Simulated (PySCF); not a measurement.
# P2H4 (diphosphine): PBE0/STO-6G

What is the vertical ionisation energy of P2H4 (diphosphine) at PBE0/STO-6G? 

Program for the calculation: PySCF 2.14.0.

6 further runs of the same task are left out: 6 set aside as unsound or not needed.

## (1) Starting point

P2H4: 6 atoms, total charge 0, spin state singlet. As SMILES, `PP`. The shape is that of a PBE0-D4/def2-TZVP optimisation. This is one conformer, not always the lowest.

Bond lengths: P1–P2 2.227 Å, P1–H3 1.422 Å, P1–H4 1.422 Å, P2–H5 1.422 Å, P2–H6 1.422 Å. Angles: P1–P2–H5 93.6°, P1–P2–H6 93.6°, P2–P1–H3 93.6°, P2–P1–H4 93.6°, H5–P2–H6 92.0°, H3–P1–H4 92.0°.

## (2) The energy at PBE0/STO-6G

File job.py:

```python
from pyscf import gto, dft

system = gto.M(
    atom=[
    ('P', (0.365100, -1.048800, -0.082300)),
    ('P', (-0.365200, 1.049100, 0.078100)),
    ('H', (-0.497000, -1.521600, 0.945000)),
    ('H', (-0.572100, -1.392900, -1.094900)),
    ('H', (0.502800, 1.524600, -0.942900)),
    ('H', (0.566400, 1.389600, 1.097000)),
],
    max_memory=1860,
    charge=0,
    verbose=4,
    basis='sto-6g',
    spin=0,
)

calc0 = dft.RKS(system, xc='pbe0')
calc0.grids.level = 5
calc0.conv_tol = 1e-10
calc0.kernel()
if not calc0.converged:
    calc0 = calc0.newton().run(calc0.mo_coeff, calc0.mo_occ)

energy = calc0.e_tot
print(f'total energy: {energy:.8f} hartree')
```

Command:

```bash
$ OMP_NUM_THREADS=1 python job.py
```

The log of the run:

```text
PySCF version 2.14.0

[INPUT] num. atoms = 6
[INPUT] num. electrons = 34
[INPUT] charge = 0
[INPUT] spin (= nelec alpha-beta = 2S) = 0
[INPUT] symmetry False subgroup None
[INPUT] Mole.unit = angstrom
[INPUT] Symbol           X                Y                Z      unit          X                Y                Z       unit  Magmom
[INPUT]  1 P      0.365100000000  -1.048800000000  -0.082300000000 AA    0.689939008079  -1.981944759444  -0.155524460052 Bohr   0.0
[INPUT]  2 P     -0.365200000000   1.049100000000   0.078100000000 AA   -0.690127980691   1.982511677281   0.147587610329 Bohr   0.0
[INPUT]  3 H     -0.497000000000  -1.521600000000   0.945000000000 AA   -0.939193883909  -2.875407271138   1.785791187714 Bohr   0.0
[INPUT]  4 H     -0.572100000000  -1.392900000000  -1.094900000000 AA   -1.081112315864  -2.632199518907  -2.069061133786 Bohr   0.0
[INPUT]  5 H      0.502800000000   1.524600000000  -0.942900000000 AA    0.950154295431   2.881076449512  -1.781822762852 Bohr   0.0
[INPUT]  6 H      0.566400000000   1.389600000000   1.097000000000 AA    1.070340876954   2.625963422696   2.073029558648 Bohr   0.0

nuclear repulsion = 88.6190539750159
number of shells = 14
number of NR pGTOs = 132
number of NR cGTOs = 22
basis = sto-6g
ecp = {}

******** <class 'pyscf.dft.rks.RKS'> ********
method = RKS
initial guess = minao
damping factor = 0
level_shift factor = 0
DIIS = <class 'pyscf.scf.diis.CDIIS'>
diis_start_cycle = 1
diis_space = 8
diis_damp = 0
SCF conv_tol = 1e-10
SCF conv_tol_grad = None
SCF max_cycles = 50
direct_scf = True
direct_scf_tol = 1e-13
XC library pyscf.dft.libxc version 7.0.0
    S. Lehtola, C. Steigemann, M. J.T. Oliveira, and M. A.L. Marques.,  SoftwareX 7, 1–5 (2018)
XC functionals = pbe0
radial grids:
    Treutler-Ahlrichs [JCP 102, 346 (1995); DOI:10.1063/1.469408] (M4) radial grids

becke partition: Becke, JCP 88, 2547 (1988); DOI:10.1063/1.454033
pruning grids: <function nwchem_prune>
grids dens level: 5
symmetrized grids: False
atomic radii adjust function: <function treutler_atomic_radii_adjust>
small_rho_cutoff = 0
Set gradient conv threshold to 1e-05
Initial guess from minao.
tot grids = 181336
init E= -682.019988413908
  HOMO = -0.228214429699208  LUMO = 0.0783909823490595  gap/eV = 8.34316
cycle= 1 E= -682.393759659368  delta_E= -0.374  |g|= 0.0777  |ddm|=  2.7
  HOMO = -0.125554278869798  LUMO = 0.19875795614008  gap/eV = 8.82499
cycle= 2 E= -682.396603246178  delta_E= -0.00284  |g|= 0.038  |ddm|= 0.254
  HOMO = -0.136880311843618  LUMO = 0.187355234257133  gap/eV = 8.82290
cycle= 3 E= -682.397247113742  delta_E= -0.000644  |g|= 0.00458  |ddm|= 0.0811
  HOMO = -0.135966287075618  LUMO = 0.189272586525628  gap/eV = 8.85020
cycle= 4 E= -682.397256947595  delta_E= -9.83e-06  |g|= 0.000206  |ddm|= 0.0102
  HOMO = -0.13597707299831  LUMO = 0.189238469176181  gap/eV = 8.84957
cycle= 5 E= -682.397256974492  delta_E= -2.69e-08  |g|= 1.08e-05  |ddm|= 0.000646
  HOMO = -0.135975820817427  LUMO = 0.189240744594734  gap/eV = 8.84959
cycle= 6 E= -682.397256974584  delta_E= -9.23e-11  |g|= 9.23e-07  |ddm|= 3.91e-05
  HOMO = -0.135976011116132  LUMO = 0.189240458032458  gap/eV = 8.84959
Extra cycle  E= -682.397256974584  delta_E= 3.41e-13  |g|= 6.83e-07  |ddm|= 3.74e-06
converged SCF energy = -682.397256974584
total energy: -682.39725697 hartree
```

It took 3.6 s on 1 thread of Arm Neoverse V1, shared host; peak memory 0.21 GiB.

## (3) The doublet cation, same level

File calc.py:

```python
from pyscf import gto, dft

mol = gto.M(
    atom='''
P    0.365100  -1.048800  -0.082300
P   -0.365200   1.049100   0.078100
H   -0.497000  -1.521600   0.945000
H   -0.572100  -1.392900  -1.094900
H    0.502800   1.524600  -0.942900
H    0.566400   1.389600   1.097000
''',
    max_memory=1860,
    basis='sto-6g',
    verbose=3,
    charge=1,
    spin=1,
)

mf = dft.UKS(mol, xc='pbe0')
mf.grids.level = 5
mf.conv_tol = 1e-10
mf.kernel()
if not mf.converged:
    mf = mf.newton().run(mf.mo_coeff, mf.mo_occ)

e_final = mf.e_tot
print('Final energy', e_final)
```

Command:

```bash
$ OMP_NUM_THREADS=1 python calc.py
```

The log of the run:

```text
WARN: HOMO -0.228214429699213 >= LUMO -0.228214429699206

converged SCF energy = -682.156884794505  <S^2> = 0.75907905  2S+1 = 2.0090585
Final energy -682.1568847945048
```

Run time: 6.6 s. Hardware: 1 thread of Arm Neoverse V1, shared host; peak memory 0.21 GiB.

## (4) Outcome

Level: PBE0/STO-6G.

| quantity | value |
| --- | --- |
| singlet P2H4: total energy | -682.39726 Eh |
| singlet P2H4: dipole moment | 0.00 D |
| singlet P2H4: HOMO energy | -3.70 eV |
| singlet P2H4: LUMO energy | 5.15 eV |
| singlet P2H4: HOMO–LUMO gap | 8.85 eV |
| doublet cation: total energy | -682.15688 Eh |
| doublet cation: HOMO energy (highest over α and β) | -12.70 eV |
| doublet cation: LUMO energy (lowest over α and β) | -9.31 eV |
| doublet cation: ⟨S²⟩ | 0.759 |
| vertical ionisation energy (to the doublet cation) | 6.541 eV |

**Reading.** Removing an electron at fixed nuclei costs 6.54 eV (151 kcal/mol). The negative HOMO energy of the first species, 3.70 eV, lies 2.84 eV below that difference. In a minimal basis such a difference can be off by several eV, whatever the method.
